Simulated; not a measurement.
# BNH (quartet): from Hartree-Fock to the top rungs at scale of all distances = 1.970, cc-pVDZ, part 2 of 2

Gaussian basis; cc-pVDZ, core rule «outside noble gas», up to 2 orbitals frozen. Earlier steps stand in the parts before.

## (11) CASSCF and MRCISD+Q, 9 electrons in 9 orbitals

in.yaml

```yaml
crystal:
  periodic: [false, false, false]
  atoms:
    - {symbol: B, position_ang: [0.000000, 0.157111, 1.701637]}
    - {symbol: N, position_ang: [0.000000, -0.231706, -1.158216]}
    - {symbol: H, position_ang: [0.000000, 1.534718, -2.156497]}
basis:
  gaussian: {orbitals: cc-pVDZ}
magnetization: {spin_polarized: false, initial_magnetization: 3}
correlation: {method: fic_mrcisd_q, electrons: outside_noble_gas, active_space: {window: {electrons: 9, orbitals: 9}, shells: [{species: B, l: s, shell: 2}, {species: B, l: p, shell: 2}, {species: H, l: s, shell: 1}, {species: "N", l: s, shell: 2}, {species: "N", l: p, shell: 2}]}}
```

Run with:

```bash
$ dft run in.yaml --threads 1 --pin off --events-out ev --progress --plain --max-ram 2393MiB
```

Standard output, cut to the lines that bear on the results:

```text
Functional definition: HF
  name "HF"
  cite "Fock, Z. Phys. 61, 126 (1930) doi:10.1007/BF01340294"
  parent pbe
[...]
568 factors; integrals over basis functions are off by at most 1.4e-7 eV
[...]
mean field -2158.15436377 eV, -79.3107100189 hartree, gradient 1.8e-6 eV, S^2 3.750000; 17 other end points of the search recorded, 0 dependent functions left out
reference -2158.15436377 eV, -79.3107100189 hartree; 8, 5 occupied and 25, 28 virtual orbitals, 568 factors
state -2162.13139746 eV, -79.4568633113 hartree
contracted CI cycle   1: correlation 0.00000000 eV, 0.0000000000 hartree, residual 1.55e1 eV
contracted CI cycle   2: correlation -3.18089645 eV, -0.1168957883 hartree, residual 2.14e0 eV
contracted CI cycle   3: correlation -3.24744413 eV, -0.1193413705 hartree, residual 4.34e-1 eV
contracted CI cycle   4: correlation -3.25071105 eV, -0.1194614276 hartree, residual 1.07e-1 eV
contracted CI cycle   5: correlation -3.25088560 eV, -0.1194678421 hartree, residual 2.24e-2 eV
contracted CI cycle   6: correlation -3.25089390 eV, -0.1194681472 hartree, residual 5.95e-3 eV
contracted CI cycle   7: correlation -3.25089438 eV, -0.1194681651 hartree, residual 1.48e-3 eV
contracted CI cycle   8: correlation -3.25089442 eV, -0.1194681663 hartree, residual 2.67e-4 eV
state -2162.13139746 eV, -79.4568633113 hartree; corrected -2165.55387965 eV, -79.5826372121 hartree
Total energy: -2165.55387965 eV, -79.5826372121 hartree
Checks for a lower state left out: starts, orbital_swaps
```

Wall time 5.5 s (1 thread of Arm Neoverse V1, shared host); peak memory 0.33 GiB.

From the report: 3,528 determinants; active occupations 2.00, 1.89, 1.50, 1.00, 1.00, 1.00, 0.50, 0.06, 0.05.

## (12) CASSCF and MRCISD+Q(relaxed), 9 electrons in 9 orbitals

in.yaml

```yaml
crystal:
  periodic: [false, false, false]
  atoms:
    - {symbol: B, position_ang: [0.000000, 0.157111, 1.701637]}
    - {symbol: N, position_ang: [0.000000, -0.231706, -1.158216]}
    - {symbol: H, position_ang: [0.000000, 1.534718, -2.156497]}
basis:
  gaussian: {orbitals: cc-pVDZ}
magnetization: {spin_polarized: false, initial_magnetization: 3}
correlation: {method: fic_mrcisd_q_relaxed, electrons: outside_noble_gas, active_space: {window: {electrons: 9, orbitals: 9}, shells: [{species: B, l: s, shell: 2}, {species: B, l: p, shell: 2}, {species: H, l: s, shell: 1}, {species: "N", l: s, shell: 2}, {species: "N", l: p, shell: 2}]}}
```

Launched as before.

Standard output, cut to the lines that bear on the results:

```text
Functional definition: HF
  name "HF"
  cite "Fock, Z. Phys. 61, 126 (1930) doi:10.1007/BF01340294"
  parent pbe
[...]
568 factors; integrals over basis functions are off by at most 1.4e-7 eV
[...]
mean field -2158.15436377 eV, -79.3107100189 hartree, gradient 1.8e-6 eV, S^2 3.750000; 17 other end points of the search recorded, 0 dependent functions left out
reference -2158.15436377 eV, -79.3107100189 hartree; 8, 5 occupied and 25, 28 virtual orbitals, 568 factors
state -2162.13139746 eV, -79.4568633113 hartree
contracted CI cycle   1: correlation 0.00000000 eV, 0.0000000000 hartree, residual 1.55e1 eV
contracted CI cycle   2: correlation -3.18089645 eV, -0.1168957883 hartree, residual 2.21e0 eV
contracted CI cycle   3: correlation -3.24695904 eV, -0.1193235437 hartree, residual 9.25e-1 eV
contracted CI cycle   4: correlation -3.26059765 eV, -0.1198247535 hartree, residual 2.69e-1 eV
contracted CI cycle   5: correlation -3.26173589 eV, -0.1198665829 hartree, residual 1.24e-1 eV
contracted CI cycle   6: correlation -3.26197455 eV, -0.1198753537 hartree, residual 5.20e-2 eV
contracted CI cycle   7: correlation -3.26203134 eV, -0.1198774408 hartree, residual 2.23e-2 eV
contracted CI cycle   8: correlation -3.26204250 eV, -0.1198778508 hartree, residual 1.04e-2 eV
contracted CI cycle   9: correlation -3.26204472 eV, -0.1198779323 hartree, residual 5.46e-3 eV
contracted CI cycle  10: correlation -3.26204537 eV, -0.1198779563 hartree, residual 2.83e-3 eV
contracted CI cycle  11: correlation -3.26204556 eV, -0.1198779631 hartree, residual 1.52e-3 eV
contracted CI cycle  12: correlation -3.26204561 eV, -0.1198779651 hartree, residual 8.09e-4 eV
state -2162.13139746 eV, -79.4568633113 hartree; corrected -2165.56703895 eV, -79.5831208073 hartree
Total energy: -2165.56703895 eV, -79.5831208073 hartree
Checks for a lower state left out: starts, orbital_swaps
```

Wall time 6.5 s (1 thread of Arm Neoverse V1, shared host); peak memory 0.33 GiB.

From the report: 3,528 determinants; active occupations 2.00, 1.89, 1.50, 1.00, 1.00, 1.00, 0.50, 0.06, 0.05.

## (13) CASSCF and NEVPT2, 9 electrons in 9 orbitals

in.yaml

```yaml
crystal:
  periodic: [false, false, false]
  atoms:
    - {symbol: B, position_ang: [0.000000, 0.157111, 1.701637]}
    - {symbol: N, position_ang: [0.000000, -0.231706, -1.158216]}
    - {symbol: H, position_ang: [0.000000, 1.534718, -2.156497]}
basis:
  gaussian: {orbitals: cc-pVDZ}
magnetization: {spin_polarized: false, initial_magnetization: 3}
correlation: {method: sc_nevpt2, electrons: outside_noble_gas, active_space: {window: {electrons: 9, orbitals: 9}, shells: [{species: B, l: s, shell: 2}, {species: B, l: p, shell: 2}, {species: H, l: s, shell: 1}, {species: "N", l: s, shell: 2}, {species: "N", l: p, shell: 2}]}}
```

Launched as before.

Standard output, cut to the lines that bear on the results:

```text
Functional definition: HF
  name "HF"
  cite "Fock, Z. Phys. 61, 126 (1930) doi:10.1007/BF01340294"
  parent pbe
[...]
568 factors; integrals over basis functions are off by at most 1.4e-7 eV
[...]
mean field -2158.15436377 eV, -79.3107100189 hartree, gradient 1.8e-6 eV, S^2 3.750000; 17 other end points of the search recorded, 0 dependent functions left out
reference -2158.15436377 eV, -79.3107100189 hartree; 8, 5 occupied and 25, 28 virtual orbitals, 568 factors
state -2162.13139746 eV, -79.4568633113 hartree
state -2162.13139746 eV, -79.4568633113 hartree; corrected -2164.77332465 eV, -79.5539523448 hartree
Total energy: -2164.77332465 eV, -79.5539523448 hartree
Checks for a lower state left out: starts, orbital_swaps
```

Wall time 3.5 s (1 thread of Arm Neoverse V1, shared host).

From the report: 3,528 determinants; active occupations 2.00, 1.89, 1.50, 1.00, 1.00, 1.00, 0.50, 0.06, 0.05.

## (14) Natural occupations

Natural occupations of the CASSCF valence state about the gap (report; correlated orbitals 1 to 9): 1.998, 1.892, 1.504, 1.001, 1.000, 0.999, 0.497, 0.055, 0.053. The count of effectively unpaired electrons, Σ n²(2 − n)², is 4.18; a single determinant of this spin has 3.

## (15) Misses and costs

No level here is safe as a reference; RCCSDT(Q) serves as a yardstick only. Rows without a time come out of other runs: HF, MP2 and CCSD of CCSD(T), CCSDT of CCSDT(Q), CASSCF and MRCISD of the multireference runs. The times of RCCSD(T), UCCSD(T) include forces.

Differences are taken before rounding.

```tsv
method	energy from the lowest RHF (meV)	from RCCSDT(Q) (meV)	time
RHF	0.0	+7376.5	
UHF	-2948.0	+4428.4	
RMP2	-4940.0	+2436.5	
UMP2	-6006.5	+1370.0	
CISD	-6183.6	+1192.9	2.5 s
RCCSD	-7080.0	+296.5	
UCCSD	-7185.4	+191.1	
RCCSD(T)	-7304.6	+71.8	8.5 s
UCCSD(T)	-7276.9	+99.6	9 s
BCCD(T)	-7279.9	+96.6	8 s
RCCSDT	-7358.4	+18.1	
UCCSDT	-7368.2	+8.3	
RCCSDT(Q)	-7376.5	0	24 s
UCCSDT(Q)	-7374.4	+2.1	34 s
CASSCF pair	-3021.5	+4355.0	
NEVPT2 pair	-6269.3	+1107.1	1.9 s
MRCISD pair	-7065.7	+310.8	
MRCISD+Q pair	-7431.9	-55.4	2.1 s
CASSCF valence	-3977.1	+3399.4	
NEVPT2 valence	-6619.0	+757.5	3.5 s
MRCISD valence	-7228.0	+148.5	
MRCISD+Q valence	-7399.6	-23.1	5.5 s
MRCISD+Q(relaxed) valence	-7412.7	-36.3	6.5 s
```

Among the levels timed on like hardware and quicker than the yardstick, those that no quicker one beats, quickest first: NEVPT2 pair (1.9 s, +1107.1 meV); MRCISD+Q pair (2.1 s, -55.4 meV); MRCISD+Q valence (5.5 s, -23.1 meV).

The program flags RCCSD(T), BCCD(T), RCCSDT(Q) as in doubt (see the logs), so the zero of the table is itself unsure.

## (16) Results

The summary covers parts 1 to 2.

```
                      quantity        value
RCCSDT(Q) below the RHF energy   -7.3765 eV
           RMP2 from RCCSDT(Q)  +2436.5 meV
           UMP2 from RCCSDT(Q)  +1370.0 meV
          RCCSD from RCCSDT(Q)   +296.5 meV
       RCCSD(T) from RCCSDT(Q)    +71.8 meV
       UCCSD(T) from RCCSDT(Q)    +99.6 meV
      UCCSDT(Q) from RCCSDT(Q)     +2.1 meV
    NEVPT2 pair from RCCSDT(Q)  +1107.1 meV
  MRCISD+Q pair from RCCSDT(Q)    -55.4 meV
 NEVPT2 valence from RCCSDT(Q)   +757.5 meV
                 T1 diagnostic        0.112
effectively unpaired electrons         4.18
```

In words: RCCSD(T) misses by +71.8 meV, 1.0 % of the correlation energy. CCSD(T) misses by +71.8 meV on the restricted determinant and by +99.6 meV on the unrestricted one; the two need not hold the same state or core. The occupations show strong static correlation (4.2 unpaired electrons where one determinant has 3). Warnings: spin contamination; large T1 diagnostic.
